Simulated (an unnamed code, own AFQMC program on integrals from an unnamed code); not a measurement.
# Si2H3 (doublet): AFQMC on the coupled-cluster ladder at distance Si1–Si2 = 5.094 Å, cc-pVDZ

Aim: compute Si2H3 (doublet) with auxiliary-field quantum Monte Carlo on the same integrals as coupled cluster, and set the energies side by side.

Method: cc-pVDZ, frozen cores; program: unnamed code, Gaussian basis, and an in-house AFQMC program on its integrals; all values are calculated.

The runs, in order: PBE (unrestricted); r2SCAN (unrestricted); PBE0 (unrestricted); B3LYP (unrestricted); wB97M-V (unrestricted); B2PLYP (unrestricted); CCSD(T) on UHF; CCSDT(Q) on UHF; Phaseless AFQMC, CISD trial on UHF.

3 further runs of the same task are left out: 3 that didn't finish. Runs told in other sessions of the task aren't counted.

## Step 1: What is computed

The geometry derives from a PBE0/def2-TZVP stationary point (not a proven minimum). One bond is set to the value named and the two fragments are kept rigid.

5 atoms, charge 0, spin multiplicity 2.

Atoms are counted from 1 here; the program's logs count them from 0.

Bond lengths: Si1–H3 1.491 Å, Si1–H4 1.501 Å, Si1–H5 1.491 Å. Angles: H3–Si1–H4 107.5°, H3–Si1–H5 108.0°, H4–Si1–H5 107.5°.

## Step 2: PBE (unrestricted)

Input file in.yaml:

```yaml
crystal:
  periodic: [false, false, false]
  atoms:
    - {symbol: Si, position_ang: [0.003963, 0.000000, 2.389899]}
    - {symbol: Si, position_ang: [0.008317, 0.000000, -2.704099]}
    - {symbol: H, position_ang: [0.567578, 1.206193, 3.061562]}
    - {symbol: H, position_ang: [-1.477326, -0.000005, 2.631823]}
    - {symbol: H, position_ang: [0.567586, -1.206189, 3.061562]}
basis:
  gaussian: {orbitals: cc-pVDZ}
magnetization: {spin_polarized: true, initial_magnetization: 1}
hamiltonian: {xc: {name: PBE}}
output: {orbitals: {seedname: orbitals}}
```

Run with:

```
$ dft run in.yaml --threads 1 --pin off --events-out ev --progress --plain --max-ram 1382MiB
```

Log:

```text
Functional definition: PBE
  name "PBE"
  cite "Perdew, Burke & Ernzerhof, Phys. Rev. Lett. 77, 3865 (1996) doi:10.1103/PhysRevLett.77.3865"
  parent pbe
  parameter kappa = 0.804
  parameter beta = 0.06672455060314922
  exchange = pbe_x(kappa = kappa, mu = beta*pi^2/3)
  correlation = pbe_c(beta = beta)
650 factors; their error is unknown
mean field evaluation 1: about -15783.5374 eV, gradient 1.5e1 eV
mean field evaluation 2: about -15657.4295 eV, gradient 6.3e1 eV
mean field evaluation 4: about -15787.0703 eV, gradient 1.2e1 eV
mean field evaluation 8: about -15790.3146 eV, gradient 7.1e-1 eV
mean field evaluation 16: about -15790.3118 eV, gradient 2.3e-3 eV
mean field evaluation 32: about -15790.3118 eV, gradient 7.3e-3 eV
mean field evaluation 64: about -15790.3118 eV, gradient 7.9e-5 eV
mean field evaluation 96: about -15790.1996 eV, gradient 2.8e0 eV
mean field evaluation 128: about -15790.0339 eV, gradient 5.6e-5 eV
mean field evaluation 160: about -15790.0345 eV, gradient 7.2e-2 eV
mean field evaluation 192: about -15790.3010 eV, gradient 5.9e-2 eV
mean field evaluation 224: about -15790.0287 eV, gradient 1.3e-1 eV
mean field -15790.31233089 eV, -580.2832751020 hartree, gradient 2.6e-6 eV, S^2 1.685714; 14 other end points of the search recorded, 0 dependent functions left out
reference -15790.31237139 eV, -580.2832765903 hartree; 16, 15 occupied and 35, 36 virtual orbitals, 650 factors
Total energy: -15790.31237139 eV, -580.2832765903 hartree
```

It took 11 s on 1 thread of AMD EPYC 9R45 (Zen 5), shared host.

From the report: ⟨S²⟩ of the determinant 1.686 (pure doublet: 0.75). The determinant of PBE (⟨S²⟩ 1.69) is far from a pure spin state, so its energy mixes those of several spin states; that is harmless only where they are near-degenerate.

## Step 3: r2SCAN (unrestricted)

Edit in.yaml of step 2 so:

```diff
@@ -11,3 +11,2 @@
 magnetization: {spin_polarized: true, initial_magnetization: 1}
-hamiltonian: {xc: {name: PBE}}
-output: {orbitals: {seedname: orbitals}}
+hamiltonian: {xc: {name: r2SCAN}}
```

The command is unchanged.

Log, cut to the lines that bear on the results:

```text
Functional definition: r2SCAN
  name "r2SCAN"
  cite "Furness, Kaplan, Ning, Perdew & Sun, J. Phys. Chem. Lett. 11, 8208 (2020) doi:10.1021/acs.jpclett.0c02405"
  cite "Furness, Kaplan, Ning, Perdew & Sun, J. Phys. Chem. Lett. 11, 9248 (2020) doi:10.1021/acs.jpclett.0c03077"
  parent r2scan
[...]
650 factors; their error is unknown
[...]
mean field -15797.13038313 eV, -580.5338339003 hartree, gradient 1.5e-6 eV, S^2 1.728451; 17 other end points of the search recorded, 0 dependent functions left out
reference -15797.13039641 eV, -580.5338343886 hartree; 16, 15 occupied and 35, 36 virtual orbitals, 650 factors
Total energy: -15797.13039641 eV, -580.5338343886 hartree
```

Run time: 26 s. Hardware: 1 thread of AMD EPYC 9R45 (Zen 5), shared host.

From the report: ⟨S²⟩ of the determinant 1.728 (pure doublet: 0.75). The determinant of r2SCAN (⟨S²⟩ 1.73) is far from a pure spin state, so its energy mixes those of several spin states; that is harmless only where they are near-degenerate.

## Step 4: PBE0 (unrestricted)

Edit in.yaml of step 3 so:

```diff
@@ -11,2 +11,3 @@
 magnetization: {spin_polarized: true, initial_magnetization: 1}
-hamiltonian: {xc: {name: r2SCAN}}
+hamiltonian: {xc: {name: PBE0}}
+output: {orbitals: {seedname: orbitals}}
```

Launched as before.

Log, cut to the lines that bear on the results:

```text
Functional definition: PBE0
  name "PBE0"
  cite "Adamo & Barone, J. Chem. Phys. 110, 6158 (1999) doi:10.1063/1.478522"
  cite "Perdew, Burke & Ernzerhof, Phys. Rev. Lett. 77, 3865 (1996) doi:10.1103/PhysRevLett.77.3865"
  parent pbe
[...]
496 factors; integrals over basis functions are off by at most 1.2e-3 eV
[...]
mean field -15791.99075666 eV, -580.3449561116 hartree, gradient 3.5e-6 eV, S^2 1.729489; 10 other end points of the search recorded, 0 dependent functions left out
reference -15791.99078706 eV, -580.3449572288 hartree; 16, 15 occupied and 35, 36 virtual orbitals, 496 factors
Total energy: -15791.99078706 eV, -580.3449572288 hartree
```

It took 6 s on 1 thread of AMD EPYC 9R45 (Zen 5), shared host.

From the report: ⟨S²⟩ of the determinant 1.729 (pure doublet: 0.75). The determinant of PBE0 (⟨S²⟩ 1.73) is far from a pure spin state, so its energy mixes those of several spin states; that is harmless only where they are near-degenerate.

## Step 5: B3LYP (unrestricted)

Edit in.yaml of step 4 so:

```diff
@@ -11,3 +11,2 @@
 magnetization: {spin_polarized: true, initial_magnetization: 1}
-hamiltonian: {xc: {name: PBE0}}
-output: {orbitals: {seedname: orbitals}}
+hamiltonian: {xc: {name: B3LYP}}
```

The command is unchanged.

Log, cut to the lines that bear on the results:

```text
Functional definition: B3LYP
  name "B3LYP"
  cite "Stephens, Devlin, Chabalowski & Frisch, J. Phys. Chem. 98, 11623 (1994) doi:10.1021/j100096a001"
  cite "Becke, Phys. Rev. A 38, 3098 (1988) doi:10.1103/PhysRevA.38.3098"
  cite "Lee, Yang & Parr, Phys. Rev. B 37, 785 (1988) doi:10.1103/PhysRevB.37.785"
  cite "Vosko, Wilk & Nusair, Can. J. Phys. 58, 1200 (1980) doi:10.1139/p80-159"
[...]
496 factors; integrals over basis functions are off by at most 1.2e-3 eV
[...]
mean field -15799.94105842 eV, -580.6371243122 hartree, gradient 8.7e-6 eV, S^2 1.712278; 14 other end points of the search recorded, 0 dependent functions left out
reference -15799.94132491 eV, -580.6371341055 hartree; 16, 15 occupied and 35, 36 virtual orbitals, 496 factors
Total energy: -15799.94132491 eV, -580.6371341055 hartree
```

Run time: 8.5 s. Hardware: 1 thread of AMD EPYC 9R45 (Zen 5), shared host.

From the report: ⟨S²⟩ of the determinant 1.712 (pure doublet: 0.75). The determinant of B3LYP (⟨S²⟩ 1.71) is far from a pure spin state, so its energy mixes those of several spin states; that is harmless only where they are near-degenerate.

## Step 6: wB97M-V (unrestricted)

Edit in.yaml of step 5 so:

```diff
@@ -11,2 +11,3 @@
 magnetization: {spin_polarized: true, initial_magnetization: 1}
-hamiltonian: {xc: {name: B3LYP}}
+hamiltonian: {xc: {name: wB97M-V}}
+output: {orbitals: {seedname: orbitals}}
```

The command is unchanged.

Log, cut to the lines that bear on the results:

```text
Functional definition: wB97M-V
  name "wB97M-V"
  cite "Mardirossian & Head-Gordon, J. Chem. Phys. 144, 214110 (2016) doi:10.1063/1.4952647"
  cite "Becke, J. Chem. Phys. 107, 8554 (1997) doi:10.1063/1.475007"
  cite "Vydrov & Van Voorhis, J. Chem. Phys. 133, 244103 (2010) doi:10.1063/1.3521275"
  # Of w^i u^j: cxij and so on, Table III.
[...]
  gx(w, u) = 1 - cx + cx01*u + cx10*w
  gss(w, u) = css00 + css04*u^4 + css10*w + css20*w^2 + css43*w^4*u^3
  gos(w, u) = cos00 + cos10*w + (cos20 + cos21*u)*w^2 + (cos60 + cos61*u)*w^6
[...]
      + integral(e_c_pw_mod_opposite_spin*gos(b97_w_opposite, b97_u_opposite)) + vv10(b, c)
496 factors; integrals over basis functions are off by at most 1.2e-3 eV
186 factors; integrals over basis functions are off by at most 1.6e-5 eV
[...]
mean field -15797.13882962 eV, -580.5341443032 hartree, gradient 6.0e-6 eV, S^2 1.729430; 10 other end points of the search recorded, 0 dependent functions left out
reference -15797.13887315 eV, -580.5341459029 hartree; 16, 15 occupied and 35, 36 virtual orbitals, 496 factors
Total energy: -15797.13887315 eV, -580.5341459029 hartree
```

Run time: 31 s. Hardware: 1 thread of AMD EPYC 9R45 (Zen 5), shared host.

From the report: ⟨S²⟩ of the determinant 1.729 (pure doublet: 0.75). The determinant of wB97M-V (⟨S²⟩ 1.73) is far from a pure spin state, so its energy mixes those of several spin states; that is harmless only where they are near-degenerate.

## Step 7: B2PLYP (unrestricted)

Edit in.yaml of step 6 so:

```diff
@@ -11,3 +11,3 @@
 magnetization: {spin_polarized: true, initial_magnetization: 1}
-hamiltonian: {xc: {name: wB97M-V}}
-output: {orbitals: {seedname: orbitals}}
+hamiltonian: {xc: {name: B2PLYP}}
+correlation: {electrons: outside_noble_gas}
```

Same command.

Log, cut to the lines that bear on the results:

```text
Functional definition: B2PLYP
  name "B2PLYP"
  cite "Grimme, J. Chem. Phys. 124, 034108 (2006) doi:10.1063/1.2148954"
  cite "Becke, Phys. Rev. A 38, 3098 (1988) doi:10.1103/PhysRevA.38.3098"
  cite "Lee, Yang & Parr, Phys. Rev. B 37, 785 (1988) doi:10.1103/PhysRevB.37.785"
[...]
496 factors; integrals over basis functions are off by at most 1.2e-3 eV
[...]
mean field -15790.48615121 eV, -580.2896628810 hartree, gradient 5.2e-11 eV, S^2 1.741070; 11 other end points of the search recorded, 0 dependent functions left out
10 core orbitals not correlated: weight in the atoms' cores, before any rotation towards them, 1.000 or more for the frozen orbitals, at most 0.000 for the correlated occupied ones
reference -15790.48632097 eV, -580.2896691196 hartree; 6, 5 occupied and 35, 36 virtual orbitals, 496 factors
second order -4.80780590 eV of doubles, -0.00000000 eV of singles
Total energy: -15791.78442857 eV, -580.3373736938 hartree
```

It took 11 s on 1 thread of AMD EPYC 9R45 (Zen 5), shared host.

From the report: ⟨S²⟩ of the determinant 1.741 (pure doublet: 0.75). The determinant of B2PLYP (⟨S²⟩ 1.74) is far from a pure spin state, so its energy mixes those of several spin states; that is harmless only where they are near-degenerate.

## Step 8: CCSD(T) on UHF

Edit in.yaml of step 7 so:

```diff
@@ -11,3 +11,2 @@
 magnetization: {spin_polarized: true, initial_magnetization: 1}
-hamiltonian: {xc: {name: B2PLYP}}
-correlation: {electrons: outside_noble_gas}
+correlation: {method: ccsd_t, electrons: outside_noble_gas, hamiltonian_folder: ham}
```

The command is unchanged.

Log, cut to the lines that bear on the results:

```text
Functional definition: HF
  name "HF"
  cite "Fock, Z. Phys. 61, 126 (1930) doi:10.1007/BF01340294"
  parent pbe
[...]
496 factors; integrals over basis functions are off by at most 1.2e-3 eV
[...]
mean field -15768.30036752 eV, -579.4743503686 hartree, gradient 1.6e-6 eV, S^2 1.756647; 28 other end points of the search recorded, 0 dependent functions left out
determinant -15768.30036752 eV, -579.4743503686 hartree, with singles and doubles -15773.34665305 eV, -579.6597979411 hartree
determinant -15768.29955500 eV, -579.4743205088 hartree, with singles and doubles -15773.34598263 eV, -579.6597733038 hartree
determinant -15768.29347936 eV, -579.4740972334 hartree, with singles and doubles -15773.33841719 eV, -579.6594952789 hartree
determinant -15767.95164425 eV, -579.4615350246 hartree, with singles and doubles -15772.97187859 eV, -579.6460252337 hartree
[...]
determinant -15767.94264512 eV, -579.4612043129 hartree, with singles and doubles -15772.98512164 eV, -579.6465119071 hartree
determinant -15767.92814744 eV, -579.4606715329 hartree, with singles and doubles -15772.97137726 eV, -579.6460068103 hartree
determinant -15767.92742223 eV, -579.4606448818 hartree, with singles and doubles -15772.97080447 eV, -579.6459857608 hartree
determinant -15765.44652379 eV, -579.3694735458 hartree, with singles and doubles -15772.27643996 eV, -579.6204683354 hartree
10 core orbitals not correlated: weight in the atoms' cores, before any rotation towards them, 1.000 or more for the frozen orbitals, at most 0.000 for the correlated occupied ones
reference -15768.30036752 eV, -579.4743503686 hartree; 6, 5 occupied and 35, 36 virtual orbitals, 496 factors
second order -3.80029137 eV of doubles, -0.00000000 eV of singles
cycle   1  -5.04617759 eV  change   -4.5e-6 eV  update   7.3e-6
perturbative correction -0.08819051 eV, -0.0032409414 hartree
Total energy: -15773.43473562 eV, -579.6630349161 hartree
```

It took 12 s on 1 thread of AMD EPYC 9R45 (Zen 5), shared host.

From the report: ⟨S²⟩ of the determinant 1.757 (pure doublet: 0.75); correlation -5.1344 eV; T1 0.011; largest double amplitude 0.11. The determinant of CCSD(T) (⟨S²⟩ 1.76) is far from a pure spin state, so its energy mixes those of several spin states; high orders of coupled cluster remove much of that, low ones don't.

This run also writes the integrals to the folder ham.

## Step 9: CCSDT(Q) on UHF

Edit in.yaml of step 8 so:

```diff
@@ -11,2 +11,2 @@
 magnetization: {spin_polarized: true, initial_magnetization: 1}
-correlation: {method: ccsd_t, electrons: outside_noble_gas, hamiltonian_folder: ham}
+correlation: {method: ccsdt_q, electrons: outside_noble_gas}
```

Same command.

Log, cut to the lines that bear on the results:

```text
Functional definition: HF
  name "HF"
  cite "Fock, Z. Phys. 61, 126 (1930) doi:10.1007/BF01340294"
  parent pbe
[...]
942 factors; integrals over basis functions are off by at most 1.7e-7 eV
[...]
mean field -15768.30040862 eV, -579.4743518787 hartree, gradient 1.2e-8 eV, S^2 1.756648; 28 other end points of the search recorded, 0 dependent functions left out
determinant -15768.30040862 eV, -579.4743518787 hartree, with singles and doubles -15773.34668321 eV, -579.6597990496 hartree
determinant -15768.29959615 eV, -579.4743220210 hartree, with singles and doubles -15773.34601252 eV, -579.6597744021 hartree
determinant -15768.29351891 eV, -579.4740986867 hartree, with singles and doubles -15773.33844582 eV, -579.6594963310 hartree
determinant -15767.95170375 eV, -579.4615372113 hartree, with singles and doubles -15772.97192742 eV, -579.6460270283 hartree
[...]
determinant -15767.92822754 eV, -579.4606744766 hartree, with singles and doubles -15772.97144482 eV, -579.6460092930 hartree
determinant -15767.92750244 eV, -579.4606478296 hartree, with singles and doubles -15772.97087111 eV, -579.6459882098 hartree
determinant -15765.44649416 eV, -579.3694724569 hartree, with singles and doubles -15772.27642644 eV, -579.6204678387 hartree
10 core orbitals not correlated: weight in the atoms' cores, before any rotation towards them, 1.000 or more for the frozen orbitals, at most 0.000 for the correlated occupied ones
reference -15768.30040862 eV, -579.4743518787 hartree; 6, 5 occupied and 35, 36 virtual orbitals, 942 factors
second order -3.80032603 eV of doubles, -0.00000000 eV of singles
cycle   1  -4.67962642 eV  change   -8.8e-1 eV  update   8.1e-2
[...]
cycle  26  -5.16394701 eV  change    9.3e-8 eV  update   1.3e-6
perturbative correction -0.00322827 eV, -0.0001186369 hartree
Total energy: -15773.46758391 eV, -579.6642420682 hartree
```

It took 76 s on 1 thread of AMD EPYC 9R45 (Zen 5), shared host; peak memory 0.67 GiB.

From the report: ⟨S²⟩ of the determinant 1.757 (pure doublet: 0.75); correlation -5.1672 eV; T1 0.013; largest double amplitude 0.11. The determinant of CCSDT(Q) (⟨S²⟩ 1.76) is far from a pure spin state, so its energy mixes those of several spin states; high orders of coupled cluster remove much of that, low ones don't.

## Step 10: Phaseless AFQMC, CISD trial on UHF

It reads the integrals that the CCSD(T) run on this determinant wrote.

Run with:

```
$ afqmc ham --method phaseless --trial cisd --walkers 60 --populations 1 --least-time 40 --time-step 0.005 --steps-per-block 50 --equilibration-blocks 40 --max-blocks 300 --target-error 0.0008 --factor-cut 1e-05 --start spin_pure --seed 8198 --release-times 0.24,0.51,0.99,1.62,2.4 --release-step 0.03 --release-every 4 --taylor-order 6
```

Log:

```text
orbitals 41  electrons 6 5  factors 278 of 496
reference energy -579.47435037 Eh
CCSD correlation -0.18544352 Eh in 28 cycles, weight of the determinant in the CISD state 0.8756
energy of the start -579.656833 Eh
 block  time / (1/Eh)  mean weight  energy / Eh
     1     0.250  0.9997  -579.655171
     2     0.500  1.0010  -579.656088
     3     0.750  0.9988  -579.657996
     4     1.000  0.9994  -579.658249
     5     1.250  1.0006  -579.658217
     6     1.500  1.0017  -579.661700
     7     1.750  0.9998  -579.660107
     8     2.000  1.0007  -579.660851
     9     2.250  1.0001  -579.662027
    10     2.500  1.0011  -579.660948
    11     2.750  1.0009  -579.661409
    16     4.000  0.9998  -579.667150
    21     5.250  1.0011  -579.664529
    26     6.500  0.9995  -579.664652
    31     7.750  0.9996  -579.661535
    36     9.000  0.9994  -579.665300
    41    10.250  0.9987  -579.661235
    46    11.500  1.0005  -579.663832
    51    12.750  1.0016  -579.659999
    56    14.000  1.0024  -579.661885
    61    15.250  1.0006  -579.660490
    66    16.500  1.0021  -579.664101
    71    17.750  1.0003  -579.663421
    76    19.000  1.0002  -579.664559
    81    20.250  1.0009  -579.660758
    86    21.500  0.9986  -579.662215
    91    22.750  1.0012  -579.663985
    96    24.000  0.9998  -579.660881
   101    25.250  0.9951  -579.664874
   106    26.500  0.9969  -579.677798
   111    27.750  0.9963  -579.663896
   116    29.000  1.0014  -579.667482
   121    30.250  0.9996  -579.664698
   126    31.500  1.0014  -579.661850
   131    32.750  1.0011  -579.664147
   136    34.000  1.0001  -579.667187
   141    35.250  0.9999  -579.662940
   146    36.500  0.9996  -579.667280
   151    37.750  1.0022  -579.661436
   156    39.000  1.0002  -579.663258
   161    40.250  1.0010  -579.663755
   166    41.500  0.9994  -579.667459
   171    42.750  0.9986  -579.661763
   176    44.000  1.0017  -579.662303
   181    45.250  1.0017  -579.664445
   186    46.500  0.9999  -579.662182
   191    47.750  1.0018  -579.661637
   196    49.000  1.0005  -579.662156
blocks merged  error / Eh  count
     1  0.000239  160
     2  0.000313  80
     4  0.000406  40
     8  0.000478  20
    16  0.000584  10
released: time / (1/Eh)  energy / Eh  error  mean overlap
  0.24  -579.664902  0.000530  0.9880
  0.51  -579.664846  0.000481  0.9851
  0.99  -579.664915  0.000294  0.9632
  1.62  -579.664298  0.000461  0.9598
  2.40  -579.664952  0.000512  0.9139
energy -579.663943 +/- 0.000478 Eh
```

Energy -15773.4594 ± 0.0130 eV. Caveats: constraint bias not in the error. The error still grows with block length (0.0110 to 0.0159 eV), so the bar may be too small.

## Step 11: All levels side by side

On the UHF determinant, counted from CCSDT(Q) (a yardstick, not exact):

| level | energy (eV) | from CCSDT(Q) (kJ/mol) | statistical error (kJ/mol) |
| --- | --- | --- | --- |
| HF | -15768.3004 | +498.6 |  |
| MP2 | -15772.1007 | +131.9 |  |
| CCSD | -15773.3465 | +11.7 |  |
| CCSD(T) | -15773.4347 | +3.2 |  |
| CCSDT(Q) | -15773.4676 | 0.0 |  |
| Phaseless AFQMC, CISD trial, step 0.005, 60 walkers | -15773.4594 | +0.8 | 1.3 |

The functionals' totals stand on their own zeros and serve differences with other points: PBE -15790.312 eV; r2SCAN -15797.130 eV; PBE0 -15791.991 eV; B3LYP -15799.941 eV; wB97M-V -15797.139 eV; B2PLYP -15791.784 eV.

## Step 12: What came out

| quantity | value |
| --- | --- |
| CCSD(T) on UHF from CCSDT(Q) | +3.2 kJ/mol |
| Phaseless AFQMC, CISD trial on UHF from CCSDT(Q) | +0.8 ± 1.3 kJ/mol |

On UHF the phaseless walk with the CISD trial lies +0.8 kJ/mol from CCSDT(Q), within three error bars. Error bars are statistical and leave out the constraint, the time step and what remains of the start.
